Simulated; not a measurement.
# SiH2O (triplet): the correlation ladder, cc-pVTZ, part 2 of 2

Gaussian basis; cc-pVTZ, core rule «outside noble gas», up to 6 orbitals frozen.

## (6) CCSDT(Q) on ROHF

Contents of in.yaml:

```yaml
crystal:
  periodic: [false, false, false]
  atoms:
    - {symbol: Si, position_ang: [0.000000, 0.000000, 0.554993]}
    - {symbol: O, position_ang: [0.000000, 0.000000, -1.121434]}
    - {symbol: H, position_ang: [0.000000, 1.331946, 1.168229]}
    - {symbol: H, position_ang: [0.000000, -1.331946, 1.168229]}
basis:
  gaussian: {orbitals: cc-pVTZ}
magnetization: {spin_polarized: false, initial_magnetization: 2}
correlation: {method: ccsdt_q, electrons: outside_noble_gas}
```

Run with:

```bash
$ dft run in.yaml --threads 2 --pin off --events-out ev --progress --plain --max-ram 16896MiB --backend cuda --devices 0, --max-vram 18GiB
```

What it wrote, cut to the lines that bear on the results:

```text
Functional definition: HF
  name "HF"
  cite "Fock, Z. Phys. 61, 126 (1930) doi:10.1007/BF01340294"
  parent pbe
[...]
1150 factors; integrals over basis functions are off by at most 1.9e-7 eV
[...]
mean field -9929.47001875 eV, -364.9012927524 hartree, gradient 1.8e-6 eV, S^2 2.000000; 17 other end points of the search recorded, 0 dependent functions left out
[...]
determinant -9929.47001875 eV, -364.9012927524 hartree, with singles and doubles -9938.65005902 eV, -365.2386530100 hartree
determinant -9929.26884790 eV, -364.8938998601 hartree, with singles and doubles -9938.35666202 eV, -365.2278708691 hartree
determinant -9927.36896241 eV, -364.8240803561 hartree, with singles and doubles -9936.65334790 eV, -365.1652752298 hartree
determinant -9926.40778620 eV, -364.7887577820 hartree, with singles and doubles -9935.88835253 eV, -365.1371621685 hartree
determinant -9926.21813101 eV, -364.7817880822 hartree, with singles and doubles -9935.58323633 eV, -365.1259493551 hartree
determinant -9926.02321861 eV, -364.7746251839 hartree, with singles and doubles -9935.36794258 eV, -365.1180374556 hartree
determinant -9929.47001875 eV, -364.9012927524 hartree, with singles and doubles -9938.56806481 eV, -365.2356397783 hartree
determinant -9929.26884790 eV, -364.8938998601 hartree, with singles and doubles -9938.27310529 eV, -365.2248002158 hartree
6 core orbitals not correlated: weight in the atoms' cores, before any rotation towards them, 1.000 or more for the frozen orbitals, at most 0.000 for the correlated occupied ones
reference -9929.47001875 eV, -364.9012927524 hartree; 7, 5 occupied and 79, 81 virtual orbitals, 1150 factors
second order -8.12858603 eV of doubles, -0.14635210 eV of singles
cycle   1  -8.78359723 eV  change   -5.1e-1 eV  update   8.2e-2
[...]
cycle  22  -9.42565794 eV  change   -3.5e-7 eV  update   1.4e-7
perturbative correction -0.01142870 eV, -0.0004199969 hartree
Total energy: -9938.90710538 eV, -365.2480992895 hartree
```

Wall time 20 s (1 × H100 (card shared with other runs) with 2 threads of AMD EPYC 7R13, shared host); peak host memory 1.3 GiB.

From the report: correlation -9.4371 eV; T1 0.027; largest double amplitude 0.05.

## (7) CCSDT(Q) on UHF

in.yaml: that of step 6 with these lines changed.

```diff
@@ -9,3 +9,3 @@
   gaussian: {orbitals: cc-pVTZ}
-magnetization: {spin_polarized: false, initial_magnetization: 2}
+magnetization: {spin_polarized: true, initial_magnetization: 2}
 correlation: {method: ccsdt_q, electrons: outside_noble_gas}
```

Launched as before.

What it wrote, cut to the lines that bear on the results:

```text
Functional definition: HF
  name "HF"
  cite "Fock, Z. Phys. 61, 126 (1930) doi:10.1007/BF01340294"
  parent pbe
[...]
1150 factors; integrals over basis functions are off by at most 1.9e-7 eV
[...]
mean field -9929.71720511 eV, -364.9103766838 hartree, gradient 1.4e-6 eV, S^2 2.026996; 11 other end points of the search recorded, 0 dependent functions left out
determinant -9929.71720511 eV, -364.9103766838 hartree, with singles and doubles -9938.64114051 eV, -365.2383252607 hartree
determinant -9929.52610791 eV, -364.9033539910 hartree, with singles and doubles -9938.34883188 eV, -365.2275831167 hartree
determinant -9927.61307730 eV, -364.8330514129 hartree, with singles and doubles -9936.64734621 eV, -365.1650546718 hartree
determinant -9926.64709298 eV, -364.7975521441 hartree, with singles and doubles -9935.89410318 eV, -365.1373735009 hartree
determinant -9926.41059447 eV, -364.7888609839 hartree, with singles and doubles -9935.56843837 eV, -365.1254055399 hartree
determinant -9929.71720511 eV, -364.9103766838 hartree, with singles and doubles -9938.57377141 eV, -365.2358494920 hartree
determinant -9929.52610791 eV, -364.9033539910 hartree, with singles and doubles -9938.27960620 eV, -365.2250391199 hartree
6 core orbitals not correlated: weight in the atoms' cores, before any rotation towards them, 1.000 or more for the frozen orbitals, at most 0.000 for the correlated occupied ones
reference -9929.71720511 eV, -364.9103766838 hartree; 7, 5 occupied and 79, 81 virtual orbitals, 1150 factors
second order -7.99348461 eV of doubles, -0.00000000 eV of singles
cycle   1  -8.52203766 eV  change   -5.3e-1 eV  update   8.2e-2
[...]
cycle  21  -9.18015301 eV  change   -1.0e-6 eV  update   2.7e-7
perturbative correction -0.01335967 eV, -0.0004909586 hartree
Total energy: -9938.91071779 eV, -365.2482320432 hartree
```

Wall time 16 s (1 × H100 (card shared with other runs) with 2 threads of AMD EPYC 7R13, shared host); peak host memory 1.1 GiB.

From the report: ⟨S²⟩ of the determinant 2.027 (pure triplet: 2.00); correlation -9.1935 eV; T1 0.024; largest double amplitude 0.05.

## (8) CASSCF and MRCISD+Q, 12 electrons in 10 orbitals

in.yaml: that of step 7 with these lines changed.

```diff
@@ -9,3 +9,3 @@
   gaussian: {orbitals: cc-pVTZ}
-magnetization: {spin_polarized: true, initial_magnetization: 2}
-correlation: {method: ccsdt_q, electrons: outside_noble_gas}
+magnetization: {spin_polarized: false, initial_magnetization: 2}
+correlation: {method: fic_mrcisd_q, electrons: outside_noble_gas, active_space: {window: {electrons: 12, orbitals: 10}, shells: [{species: H, l: s, shell: 1}, {species: O, l: s, shell: 2}, {species: O, l: p, shell: 2}, {species: Si, l: s, shell: 3}, {species: Si, l: p, shell: 3}]}}
```

Same command.

What it wrote, cut to the lines that bear on the results:

```text
Functional definition: HF
  name "HF"
  cite "Fock, Z. Phys. 61, 126 (1930) doi:10.1007/BF01340294"
  parent pbe
[...]
1150 factors; integrals over basis functions are off by at most 1.9e-7 eV
[...]
mean field -9929.47001875 eV, -364.9012927524 hartree, gradient 1.8e-6 eV, S^2 2.000000; 15 other end points of the search recorded, 0 dependent functions left out
reference -9929.47001875 eV, -364.9012927524 hartree; 13, 11 occupied and 79, 81 virtual orbitals, 1150 factors
state -9931.07775898 eV, -364.9603761161 hartree
contracted CI cycle   1: correlation 0.00000000 eV, 0.0000000000 hartree, residual 3.19e1 eV
contracted CI cycle   2: correlation -6.83267438 eV, -0.2510961520 hartree, residual 5.78e0 eV
contracted CI cycle   3: correlation -7.11216036 eV, -0.2613670723 hartree, residual 1.45e0 eV
contracted CI cycle   4: correlation -7.13104633 eV, -0.2620611189 hartree, residual 3.98e-1 eV
contracted CI cycle   5: correlation -7.13248505 eV, -0.2621139912 hartree, residual 1.04e-1 eV
contracted CI cycle   6: correlation -7.13258119 eV, -0.2621175242 hartree, residual 2.99e-2 eV
contracted CI cycle   7: correlation -7.13258898 eV, -0.2621178105 hartree, residual 8.48e-3 eV
contracted CI cycle   8: correlation -7.13258960 eV, -0.2621178333 hartree, residual 2.18e-3 eV
contracted CI cycle   9: correlation -7.13258965 eV, -0.2621178349 hartree, residual 6.02e-4 eV
state -9931.07775898 eV, -364.9603761161 hartree; corrected -9938.77419257 eV, -365.2432148338 hartree
Total energy: -9938.77419257 eV, -365.2432148338 hartree
Checks for a lower state left out: starts, orbital_swaps
```

Run time: 8 s. Hardware: 1 × H100 (card shared with other runs) with 2 threads of AMD EPYC 7R13, shared host; peak host memory 0.89 GiB.

From the report: 10,952 determinants; active occupations 2.00, 1.99, 1.98, 1.97, 1.97, 1.00, 1.00, 0.04, 0.02, 0.02.

## (9) CASSCF and NEVPT2, 12 electrons in 10 orbitals

Contents of in.yaml:

```yaml
crystal:
  periodic: [false, false, false]
  atoms:
    - {symbol: Si, position_ang: [0.000000, 0.000000, 0.554993]}
    - {symbol: O, position_ang: [0.000000, 0.000000, -1.121434]}
    - {symbol: H, position_ang: [0.000000, 1.331946, 1.168229]}
    - {symbol: H, position_ang: [0.000000, -1.331946, 1.168229]}
basis:
  gaussian: {orbitals: cc-pVTZ}
magnetization: {spin_polarized: false, initial_magnetization: 2}
correlation: {method: sc_nevpt2, electrons: outside_noble_gas, active_space: {window: {electrons: 12, orbitals: 10}, shells: [{species: H, l: s, shell: 1}, {species: O, l: s, shell: 2}, {species: O, l: p, shell: 2}, {species: Si, l: s, shell: 3}, {species: Si, l: p, shell: 3}]}}
```

Same command.

What it wrote, cut to the lines that bear on the results:

```text
Functional definition: HF
  name "HF"
  cite "Fock, Z. Phys. 61, 126 (1930) doi:10.1007/BF01340294"
  parent pbe
[...]
1150 factors; integrals over basis functions are off by at most 1.9e-7 eV
[...]
mean field -9929.47001875 eV, -364.9012927524 hartree, gradient 1.8e-6 eV, S^2 2.000000; 15 other end points of the search recorded, 0 dependent functions left out
reference -9929.47001875 eV, -364.9012927524 hartree; 13, 11 occupied and 79, 81 virtual orbitals, 1150 factors
state -9931.07775898 eV, -364.9603761161 hartree
state -9931.07775898 eV, -364.9603761161 hartree; corrected -9937.42858121 eV, -365.1937645283 hartree
Total energy: -9937.42858121 eV, -365.1937645283 hartree
Checks for a lower state left out: starts, orbital_swaps
```

Wall time 5.5 s (1 × H100 (card shared with other runs) with 2 threads of AMD EPYC 7R13, shared host); peak host memory 0.78 GiB.

From the report: 10,952 determinants; active occupations 2.00, 1.99, 1.98, 1.97, 1.97, 1.00, 1.00, 0.04, 0.02, 0.02.

## (10) How many determinants matter

Natural occupations of the CASSCF valence state about the gap (report; correlated orbitals 3 to 10): 1.982, 1.972, 1.971, 1.004, 1.001, 0.043, 0.017, 0.017. The count of effectively unpaired electrons, Σ n²(2 − n)², is 2.02; a single determinant of this spin has 2.

## (11) The ladder

The yardstick is UCCSDT(Q), where the cluster series has nearly closed. Rows without a time come out of other runs: HF, MP2 and CCSD of CCSD(T), CCSDT of CCSDT(Q), CASSCF and MRCISD of the multireference runs.

Differences are taken before rounding.

| method | energy from the lowest RHF (kJ/mol) | from UCCSDT(Q) (kJ/mol) | time |
| --- | --- | --- | --- |
| RHF | 0.0 | +910.9 |  |
| UHF | -23.8 | +887.0 |  |
| RMP2 | -798.4 | +112.5 |  |
| UMP2 | -795.1 | +115.8 |  |
| RCCSD | -877.8 | +33.1 |  |
| UCCSD | -878.4 | +32.5 |  |
| RCCSD(T) | -906.3 | +4.6 | 14 s |
| UCCSD(T) | -906.2 | +4.7 | 3.5 s |
| BCCD(T) | -906.4 | +4.5 | 4.2 s |
| RCCSDT | -909.4 | +1.5 |  |
| UCCSDT | -909.6 | +1.3 |  |
| RCCSDT(Q) | -910.5 | +0.3 | 20 s |
| UCCSDT(Q) | -910.9 | 0 | 16 s |
| CASSCF valence | -155.1 | +755.8 |  |
| NEVPT2 valence | -767.9 | +143.0 | 5.5 s |
| MRCISD valence | -843.3 | +67.6 |  |
| MRCISD+Q valence | -897.7 | +13.2 | 8 s |

Among the levels timed on like hardware and quicker than the yardstick, those that no quicker one beats, quickest first: UCCSD(T) (3.5 s, +4.7 kJ/mol); BCCD(T) (4.2 s, +4.5 kJ/mol).

With the free atoms at the same levels and basis (separate runs), the atomisation energy is 9.262 eV at UCCSDT(Q), 9.250 eV at RCCSD(T), 9.245 eV at UCCSD(T), 6.636 eV at RHF.

## (12) Outcome

The summary covers parts 1 to 2.

```
                         quantity                      value
   UCCSDT(Q) below the RHF energy                 -9.4407 eV
              RMP2 from UCCSDT(Q)              +112.5 kJ/mol
              UMP2 from UCCSDT(Q)              +115.8 kJ/mol
             RCCSD from UCCSDT(Q)               +33.1 kJ/mol
          RCCSD(T) from UCCSDT(Q)                +4.6 kJ/mol
          UCCSD(T) from UCCSDT(Q)                +4.7 kJ/mol
         RCCSDT(Q) from UCCSDT(Q)                +0.3 kJ/mol
    NEVPT2 valence from UCCSDT(Q)              +143.0 kJ/mol
  MRCISD+Q valence from UCCSDT(Q)               +13.2 kJ/mol
levels within 1 kcal/mol (43 meV)  RCCSDT, UCCSDT, RCCSDT(Q)
                    T1 diagnostic                      0.025
   effectively unpaired electrons                       2.02
```

In words: RCCSD(T) lands +4.6 kJ/mol from the yardstick (0.5 % of the correlation energy). One determinant dominates. Of the multireference levels listed MRCISD+Q valence comes nearest in total energy (+13.2 kJ/mol), which doesn't show that its space is the better one. These misses are within one basis, not against nature; the frozen cores of restricted and unrestricted runs differ, which can shift their rows.

For cost: BCCD(T) gets within 4.5 kJ/mol in 4.2 s, where UCCSDT(Q) took 16 s; the quickest level in the cost chart, UCCSD(T), takes 3.5 s and misses by 4.7 kJ/mol.
